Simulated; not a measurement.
Problem. YN (rock salt, space group No. 225) is relaxed with PBE in a plane-wave PAW code. What lattice parameters of the conventional cell result?

Solution. a = 4.906 Å.

Problem. Is it a metal or does it have a gap at this level?

Solution. A gap of 0.21 eV, indirect.

Measured, for comparison: a (Å) 4.877 [temperature not stated; as given in G. Soto, M.G. Moreno-Armenta, A. Reyes-Serrato, Computational Materials Science (2007), arXiv:cond-mat/0703568] against 4.906. The calculation is for a static lattice.

Space group Fm-3m (rock salt). Symmetry was held in the PBE relaxation. The run is not spin-polarised. Scalar-relativistic: spin–orbit coupling is off unless named, which matters more the heavier the elements.

Potentials: the later of the program's two PAW sets.
